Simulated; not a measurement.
**N₂H₄ (triplet): one geometry, many settings at distance N1–H4 along a hydrogen transfer = 1.276 Å**

What do other methods and options give for N₂H₄ (triplet) at this geometry, and how long do they take?

Computed with an electronic-structure code, Gaussian basis. Level: the settings change from run to run.

2 further runs of the same task are left out: 1 that didn't finish, 1 set aside as unsound or not needed.

## (1) The system

The geometry derives from fragments relaxed apart (PBE0/def2-TZVP) and kept rigid, so it is no stationary point. A hydrogen atom is moved between rigid fragments.

6 atoms, charge 0, spin multiplicity 3.

Atoms are counted from 1 here; the program's logs count them from 0.

Bond lengths: N1–H2 1.012 Å, N1–H3 1.012 Å, N1–H4 1.276 Å, H4–N5 1.084 Å, N5–H6 1.040 Å. Angles: H2–N1–H3 107.1°, H2–N1–H4 107.1°, H3–N1–H4 107.1°, N1–H4–N5 180.0°, H4–N5–H6 105.0°.

Geometry (Å):

```xyz
6

N    -1.1357    0.0138   -0.0277
H    -1.4329    0.9816   -0.0277
H    -1.4329   -0.3885    0.8526
H     0.1403    0.0138   -0.0277
N     1.2243    0.0138   -0.0277
H     1.4934   -0.9904   -0.0277
```

## (2) CASCI(4,5)/STO-3G

Contents of in.yaml:

```yaml
crystal:
  periodic: [false, false, false]
  atoms:
    - {symbol: N, position_ang: [-1.135667, 0.013798, -0.027687]}
    - {symbol: H, position_ang: [-1.432946, 0.981632, -0.027687]}
    - {symbol: H, position_ang: [-1.432946, -0.388500, 0.852572]}
    - {symbol: H, position_ang: [0.140333, 0.013798, -0.027687]}
    - {symbol: N, position_ang: [1.224333, 0.013798, -0.027687]}
    - {symbol: H, position_ang: [1.493415, -0.990428, -0.027687]}
basis:
  gaussian: {orbitals: STO-3G}
magnetization: {spin_polarized: false, initial_magnetization: 2}
correlation: {active_space: {window: {electrons: 4, orbitals: 5}, fixed_orbitals: true}}
```

Started as:

```sh
dft run in.yaml --threads 1 --pin off --events-out ev --progress --plain --max-ram 2393MiB
```

Standard output:

```text
Functional definition: HF
  name "HF"
  cite "Fock, Z. Phys. 61, 126 (1930) doi:10.1007/BF01340294"
  parent pbe
  exchange = exact_x
  correlation = 0
180 factors; integrals over basis functions are off by at most 3.5e-5 eV
mean field evaluation 1: about -2982.5687 eV, gradient 9.8e0 eV
mean field evaluation 2: about -2982.6432 eV, gradient 1.0e1 eV
mean field evaluation 4: about -2983.1565 eV, gradient 1.1e0 eV
mean field evaluation 8: about -2983.2280 eV, gradient 1.8e-1 eV
mean field -2983.22873812 eV, -109.6316340208 hartree, gradient 1.8e-6 eV, S^2 2.000000; 0 other end points of the search recorded, 0 dependent functions left out
reference -2983.22873812 eV, -109.6316340208 hartree; 10, 8 occupied and 4, 6 virtual orbitals, 180 factors
state -2983.23935546 eV, -109.6320242008 hartree
Total energy: -2983.23935546 eV, -109.6320242008 hartree
```

It took 0.06 s on 1 thread of Intel Xeon 6975P-C, shared host.

From the report: 100 determinants; active occupations 2.00, 1.00, 1.00, 0.00, 0.00.

## (3) CASSCF(4,3)/STO-3G

Changes to in.yaml since step 2:

```diff
@@ -12,2 +12,5 @@
 magnetization: {spin_polarized: false, initial_magnetization: 2}
-correlation: {active_space: {window: {electrons: 4, orbitals: 5}, fixed_orbitals: true}}
+correlation: {active_space: {window: {electrons: 4, orbitals: 3}}}
+accuracy: high
+scf: {lower_state_search: full}
+output: {forces: true}
```

Same command.

Standard output, cut to the lines that bear on the results:

```text
Functional definition: HF
  name "HF"
  cite "Fock, Z. Phys. 61, 126 (1930) doi:10.1007/BF01340294"
  parent pbe
[...]
222 factors; integrals over basis functions are off by at most 1.9e-8 eV
[...]
mean field -2983.22887116 eV, -109.6316389099 hartree, gradient 1.6e-8 eV, S^2 2.000000; 5 other end points of the search recorded, 0 dependent functions left out
reference -2983.22887116 eV, -109.6316389099 hartree; 10, 8 occupied and 4, 6 virtual orbitals, 222 factors
state -2983.22887116 eV, -109.6316389099 hartree
[...]
Total energy: -2983.22887116 eV, -109.6316389099 hartree
Atom 0 at    -1.135667     0.013798    -0.027687 Å, force    -2.690577    -1.613569    -2.392299 eV/Å
Atom 1 at    -1.432946     0.981632    -0.027687 Å, force    -0.460471     1.823015     0.511337 eV/Å
Atom 2 at    -1.432946    -0.388500     0.852572 Å, force    -0.538551    -0.271136     1.901737 eV/Å
Atom 3 at     0.140333     0.013798    -0.027687 Å, force     1.650502    -0.539759    -0.277455 eV/Å
Atom 4 at     1.224333     0.013798    -0.027687 Å, force     2.291094     1.513012     0.288054 eV/Å
Atom 5 at     1.493415    -0.990428    -0.027687 Å, force    -0.251997    -0.911563    -0.031373 eV/Å
Dipole moment:    -0.467992    -0.072134     0.294331 e Å
```

Run time: 0.15 s. Hardware: 1 thread of Intel Xeon 6975P-C, shared host.

From the report: 9 determinants; active occupations 2.00, 1.00, 1.00. With so small a space the active step adds no correlation: the energy is the mean field's.

## (4) BCCD(T) on UHF/cc-pVDZ

Changes to in.yaml since step 3:

```diff
@@ -10,7 +10,6 @@
 basis:
-  gaussian: {orbitals: STO-3G}
-magnetization: {spin_polarized: false, initial_magnetization: 2}
-correlation: {active_space: {window: {electrons: 4, orbitals: 3}}}
-accuracy: high
-scf: {lower_state_search: full}
+  gaussian: {orbitals: cc-pVDZ}
+magnetization: {spin_polarized: true, initial_magnetization: 2}
+hamiltonian: {pseudopotentials: {relativity: scalar}}
+correlation: {method: bccd_t, electrons: outside_noble_gas, diis_vectors: 1}
 output: {forces: true}
```

The command is unchanged.

Standard output, cut to the lines that bear on the results:

```text
Functional definition: HF
  name "HF"
  cite "Fock, Z. Phys. 61, 126 (1930) doi:10.1007/BF01340294"
  parent pbe
[...]
446 factors; integrals over basis functions are off by at most 1.4e-3 eV
[...]
mean field -3024.52099482 eV, -111.1490964657 hartree, gradient 2.8e-6 eV, S^2 2.036124; 2 other end points of the search recorded, 0 dependent functions left out
determinant -3024.52099482 eV, -111.1490964657 hartree, with singles and doubles -3033.87014615 eV, -111.4926714400 hartree
determinant -3022.34388111 eV, -111.0690890124 hartree, with singles and doubles -3031.61414785 eV, -111.4097650317 hartree
2 core orbitals not correlated: weight in the atoms' cores, before any rotation towards them, 1.000 or more for the frozen orbitals, at most 0.000 for the correlated occupied ones
reference -3024.52099482 eV, -111.1490964657 hartree; 8, 6 occupied and 38, 40 virtual orbitals, 446 factors
second order -8.33973612 eV of doubles, -0.00000000 eV of singles
cycle   1  -9.33619632 eV  change    1.3e-2 eV  update   9.1e-3
[...]
cycle  37  -9.33708975 eV  change    9.5e-8 eV  update   7.7e-7
perturbative correction -0.22851390 eV, -0.0083977311 hartree
[...]
Total energy: -3034.08659847 eV, -111.5006259161 hartree
Relativity: scalar
Atom 0 at    -1.135667     0.013798    -0.027687 Å, force    -1.553382    -1.161923    -1.508795 eV/Å
Atom 1 at    -1.432946     0.981632    -0.027687 Å, force     0.080945     0.941999     0.380822 eV/Å
Atom 2 at    -1.432946    -0.388500     0.852572 Å, force    -0.060568    -0.084363     0.965631 eV/Å
Atom 3 at     0.140333     0.013798    -0.027687 Å, force    -1.149137    -0.025285     0.046806 eV/Å
Atom 4 at     1.224333     0.013798    -0.027687 Å, force     3.000645     0.582327     0.061402 eV/Å
Atom 5 at     1.493415    -0.990428    -0.027687 Å, force    -0.318504    -0.252754     0.054135 eV/Å
Dipole moment:    -0.222501    -0.118295     0.270202 e Å
```

Wall time 7 s (1 thread of Intel Xeon 6975P-C, shared host); peak memory 0.28 GiB.

From the report: ⟨S²⟩ of the determinant 2.036 (pure triplet: 2.00); correlation -9.5656 eV; largest double amplitude 0.04.

## (5) MP2 on UHF/cc-pVDZ

Changes to in.yaml since step 4:

```diff
@@ -12,4 +12,3 @@
 magnetization: {spin_polarized: true, initial_magnetization: 2}
-hamiltonian: {pseudopotentials: {relativity: scalar}}
-correlation: {method: bccd_t, electrons: outside_noble_gas, diis_vectors: 1}
+correlation: {method: mp2, electrons: outside_noble_gas}
 output: {forces: true}
```

Same command.

Standard output, cut to the lines that bear on the results:

```text
Functional definition: HF
  name "HF"
  cite "Fock, Z. Phys. 61, 126 (1930) doi:10.1007/BF01340294"
  parent pbe
[...]
446 factors; integrals over basis functions are off by at most 1.4e-3 eV
[...]
mean field -3023.02436272 eV, -111.0940962505 hartree, gradient 2.8e-6 eV, S^2 2.036096; 1 other end points of the search recorded, 0 dependent functions left out
2 core orbitals not correlated: weight in the atoms' cores, before any rotation towards them, 1.000 or more for the frozen orbitals, at most 0.000 for the correlated occupied ones
reference -3023.02436272 eV, -111.0940962505 hartree; 8, 6 occupied and 38, 40 virtual orbitals, 446 factors
second order -8.33850657 eV of doubles, -0.00000000 eV of singles
[...]
Total energy: -3031.36286929 eV, -111.4005307147 hartree
Atom 0 at    -1.135667     0.013798    -0.027687 Å, force    -1.378824    -1.068914    -1.342335 eV/Å
Atom 1 at    -1.432946     0.981632    -0.027687 Å, force     0.138669     0.787664     0.370759 eV/Å
Atom 2 at    -1.432946    -0.388500     0.852572 Å, force    -0.007026    -0.020417     0.819786 eV/Å
Atom 3 at     0.140333     0.013798    -0.027687 Å, force    -1.243536    -0.073783     0.021294 eV/Å
Atom 4 at     1.224333     0.013798    -0.027687 Å, force     2.916476     0.372604     0.083688 eV/Å
Atom 5 at     1.493415    -0.990428    -0.027687 Å, force    -0.425759     0.002846     0.046809 eV/Å
Dipole moment:    -0.229276    -0.126154     0.277391 e Å
```

Wall time 0.39 s (1 thread of Intel Xeon 6975P-C, shared host).

From the report: ⟨S²⟩ of the determinant 2.036 (pure triplet: 2.00).

## (6) CISD/6-31++G**

Changes to in.yaml since step 5:

```diff
@@ -10,5 +10,5 @@
 basis:
-  gaussian: {orbitals: cc-pVDZ}
-magnetization: {spin_polarized: true, initial_magnetization: 2}
-correlation: {method: mp2, electrons: outside_noble_gas}
-output: {forces: true}
+  gaussian: {orbitals: "6-31++G**", point_charges: [{charge: 0.50, position_ang: [6.161, -0.987, -0.380]}]}
+magnetization: {spin_polarized: false, initial_magnetization: 2}
+correlation: {active_space: {ras: {orbitals: [6, 2, 52], electrons: 14, max_holes: 2, max_particles: 2}, fixed_orbitals: true}}
+accuracy: high
```

Same command.

Standard output:

```text
Functional definition: HF
  name "HF"
  cite "Fock, Z. Phys. 61, 126 (1930) doi:10.1007/BF01340294"
  parent pbe
  exchange = exact_x
  correlation = 0
1313 factors; integrals over basis functions are off by at most 3.5e-9 eV
mean field evaluation 1: about -3020.4790 eV, gradient 2.6e1 eV
mean field evaluation 2: about -3020.4921 eV, gradient 2.6e1 eV
mean field evaluation 4: about -3022.5474 eV, gradient 3.2e0 eV
mean field evaluation 8: about -3022.7542 eV, gradient 8.1e-1 eV
mean field evaluation 16: about -3022.7824 eV, gradient 1.7e-5 eV
mean field evaluation 32: about -3020.8681 eV, gradient 6.6e0 eV
mean field -3022.78241383 eV, -111.0852047929 hartree, gradient 1.2e-8 eV, S^2 2.000000; 5 other end points of the search recorded, 0 dependent functions left out
reference -3022.78241383 eV, -111.0852047929 hartree; 10, 8 occupied and 52, 54 virtual orbitals, 1313 factors
state -3031.79046400 eV, -111.4162445305 hartree
Total energy: -3031.79046400 eV, -111.4162445305 hartree
```

It took 15 s on 1 thread of Intel Xeon 6975P-C, shared host; peak memory 0.33 GiB.

From the report: 838,512 determinants.

## (7) CCSD(T) on UHF/STO-3G

Contents of in.yaml:

```yaml
crystal:
  periodic: [false, false, false]
  atoms:
    - {symbol: N, position_ang: [-1.135667, 0.013798, -0.027687]}
    - {symbol: H, position_ang: [-1.432946, 0.981632, -0.027687]}
    - {symbol: H, position_ang: [-1.432946, -0.388500, 0.852572]}
    - {symbol: H, position_ang: [0.140333, 0.013798, -0.027687]}
    - {symbol: N, position_ang: [1.224333, 0.013798, -0.027687]}
    - {symbol: H, position_ang: [1.493415, -0.990428, -0.027687]}
basis:
  gaussian: {orbitals: STO-3G}
magnetization: {spin_polarized: true, initial_magnetization: 2}
correlation: {method: ccsd_t, electrons: valence}
output: {forces: true}
```

Launched as before.

Standard output, cut to the lines that bear on the results:

```text
Functional definition: HF
  name "HF"
  cite "Fock, Z. Phys. 61, 126 (1930) doi:10.1007/BF01340294"
  parent pbe
[...]
180 factors; integrals over basis functions are off by at most 3.5e-5 eV
[...]
mean field -2983.54923020 eV, -109.6434118876 hartree, gradient 1.6e-6 eV, S^2 2.035221; 2 other end points of the search recorded, 0 dependent functions left out
determinant -2983.54923020 eV, -109.6434118876 hartree, with singles and doubles -2986.28143576 eV, -109.7438185900 hartree
determinant -2981.02035547 eV, -109.5504774552 hartree, with singles and doubles -2983.73180246 eV, -109.6501212945 hartree
determinant -2980.76879429 eV, -109.5412327524 hartree, with singles and doubles -2983.30422805 eV, -109.6344082245 hartree
[...]
second order -1.88408264 eV of doubles, -0.00000000 eV of singles
cycle   1  -2.73179884 eV  change    4.1e-4 eV  update   1.2e-3
[...]
cycle  12  -2.73161707 eV  change    5.5e-7 eV  update   6.3e-7
perturbative correction -0.01439374 eV, -0.0005289603 hartree
[...]
Total energy: -2986.29524102 eV, -109.7443259238 hartree
Atom 0 at    -1.135667     0.013798    -0.027687 Å, force    -0.798756    -2.713385    -3.950994 eV/Å
Atom 1 at    -1.432946     0.981632    -0.027687 Å, force    -0.675663     3.028334     0.697530 eV/Å
Atom 2 at    -1.432946    -0.388500     0.852572 Å, force    -0.793499    -0.624692     3.072619 eV/Å
Atom 3 at     0.140333     0.013798    -0.027687 Å, force    -2.481650    -0.208295     0.001392 eV/Å
Atom 4 at     1.224333     0.013798    -0.027687 Å, force     4.640238     3.070158     0.190535 eV/Å
Atom 5 at     1.493415    -0.990428    -0.027687 Å, force     0.109330    -2.552120    -0.011083 eV/Å
Dipole moment:    -0.235122    -0.081340     0.280058 e Å
```

Run time: 0.3 s. Hardware: 1 thread of Intel Xeon 6975P-C, shared host.

From the report: ⟨S²⟩ of the determinant 2.035 (pure triplet: 2.00); correlation -2.7460 eV; T1 0.017; largest double amplitude 0.07.

## (8) HF/cc-pVDZ

Changes to in.yaml since step 7:

```diff
@@ -10,5 +10,5 @@
 basis:
-  gaussian: {orbitals: STO-3G}
-magnetization: {spin_polarized: true, initial_magnetization: 2}
-correlation: {method: ccsd_t, electrons: valence}
-output: {forces: true}
+  gaussian: {orbitals: cc-pVDZ}
+magnetization: {spin_polarized: false, initial_magnetization: 2}
+hamiltonian: {xc: hf}
+output: {orbitals: {seedname: orbitals}}
```

The command is unchanged.

Standard output:

```text
Functional definition: HF
  name "HF"
  cite "Fock, Z. Phys. 61, 126 (1930) doi:10.1007/BF01340294"
  parent pbe
  exchange = exact_x
  correlation = 0
446 factors; integrals over basis functions are off by at most 1.4e-3 eV
mean field evaluation 1: about -3020.8323 eV, gradient 2.3e1 eV
mean field evaluation 2: about -3020.8724 eV, gradient 2.3e1 eV
mean field evaluation 4: about -3022.4462 eV, gradient 2.9e0 eV
mean field evaluation 8: about -3022.6129 eV, gradient 8.1e-1 eV
mean field evaluation 16: about -3022.6374 eV, gradient 2.4e-5 eV
mean field evaluation 32: about -3020.5140 eV, gradient 3.3e0 eV
mean field -3022.63741663 eV, -111.0798762441 hartree, gradient 2.4e-5 eV, S^2 2.000000; 0 other end points of the search recorded, 0 dependent functions left out
reference -3022.63741663 eV, -111.0798762441 hartree; 10, 8 occupied and 38, 40 virtual orbitals, 446 factors
Total energy: -3022.63741663 eV, -111.0798762441 hartree
```

Wall time 0.24 s (1 thread of Intel Xeon 6975P-C, shared host).

## (9) CCSDT(Q)/6-31G

Changes to in.yaml since step 8:

```diff
@@ -10,5 +10,7 @@
 basis:
-  gaussian: {orbitals: cc-pVDZ}
-magnetization: {spin_polarized: false, initial_magnetization: 2}
-hamiltonian: {xc: hf}
-output: {orbitals: {seedname: orbitals}}
+  gaussian: {orbitals: 6-31G}
+magnetization: {spin_polarized: true, initial_magnetization: 2}
+hamiltonian: {xc: {name: PBE0}}
+correlation: {method: ccsdt_q, electrons: valence}
+accuracy: high
+output: {forces: true}
```

Launched as before.

Standard output, cut to the lines that bear on the results:

```text
Functional definition: PBE0
  name "PBE0"
  cite "Adamo & Barone, J. Chem. Phys. 110, 6158 (1999) doi:10.1063/1.478522"
  cite "Perdew, Burke & Ernzerhof, Phys. Rev. Lett. 77, 3865 (1996) doi:10.1103/PhysRevLett.77.3865"
  parent pbe
[...]
652 factors; integrals over basis functions are off by at most 3.9e-9 eV
[...]
mean field -3035.86728189 eV, -111.5660648246 hartree, gradient 1.0e-8 eV, S^2 2.009101; 0 other end points of the search recorded, 0 dependent functions left out
2 core orbitals not correlated: weight in the atoms' cores, before any rotation towards them, 1.000 or more for the frozen orbitals, at most 0.000 for the correlated occupied ones
reference -3020.90642303 eV, -111.0162634023 hartree; 8, 6 occupied and 16, 18 virtual orbitals, 652 factors
second order -5.49478790 eV of doubles, -0.19910513 eV of singles
cycle   1  -5.84231044 eV  change   -1.5e-1 eV  update   6.9e-2
[...]
cycle  35  -6.26389975 eV  change   5.0e-10 eV  update   1.7e-9
perturbative correction -0.01629747 eV, -0.0005989209 hartree
[...]
Total energy: -3027.18662024 eV, -111.2470563932 hartree
Atom 0 at    -1.135667     0.013798    -0.027687 Å, force    -1.620207    -0.735297    -0.713027 eV/Å
Atom 1 at    -1.432946     0.981632    -0.027687 Å, force     0.007554     1.046054    -0.106130 eV/Å
Atom 2 at    -1.432946    -0.388500     0.852572 Å, force    -0.205505    -0.547634     0.887971 eV/Å
Atom 3 at     0.140333     0.013798    -0.027687 Å, force    -1.391730     0.313689    -0.191885 eV/Å
Atom 4 at     1.224333     0.013798    -0.027687 Å, force     3.090784     0.296477     0.101049 eV/Å
Atom 5 at     1.493415    -0.990428    -0.027687 Å, force     0.119104    -0.373288     0.022022 eV/Å
Dipole moment:    -0.243078    -0.132972     0.372065 e Å
```

It took 64 s on 1 thread of Intel Xeon 6975P-C, shared host; peak memory 1.5 GiB.

From the report: ⟨S²⟩ of the determinant 2.009 (pure triplet: 2.00); correlation -6.2802 eV; T1 0.017; largest double amplitude 0.05. The orbitals are Kohn-Sham ones, so correlation energy and T1 don't compare with those on Hartree-Fock orbitals.

## (10) All runs side by side

Where basis and cores are those of an earlier UCCSDT(Q)/cc-pVDZ run (-3032.6289 eV), and the state is the same kind, the miss against it is given.

```csv
level,correlated,functions,energy (eV),from UCCSDT(Q) (meV),time
"CASCI(4,5)/STO-3G",,14,-2983.2394,,0.06 s
"CASSCF(4,3)/STO-3G",,14,-2983.2289,,0.15 s
BCCD(T) on UHF/cc-pVDZ (relativity set),outside noble gas,48,-3034.0866,,7 s
MP2 on UHF/cc-pVDZ,outside noble gas,48,-3031.3629,1266.0,0.39 s
CISD/6-31++G** (beside a point charge),outside noble gas,62,-3031.7905,,15 s
CCSD(T) on UHF/STO-3G,valence,14,-2986.2952,,0.3 s
HF/cc-pVDZ,,48,-3022.6374,9991.5,0.24 s
CCSDT(Q)/6-31G (on PBE0 orbitals),valence,26,-3027.1866,,64 s
```

## (11) What came out

```
quantity                                    value
    runs                                        8
quickest                CASCI(4,5)/STO-3G, 0.06 s
 slowest  CCSDT(Q)/6-31G (on PBE0 orbitals), 64 s
```

In words: Total energies in different bases, with other cores or another treatment of relativity can't be set against each other. CCSDT(Q)/6-31G (on PBE0 orbitals) took 1067 times as long as CASCI(4,5)/STO-3G; the jobs differ in more than the method. Hartree-Fock, CASSCF and CASCI lack dynamic correlation by design.
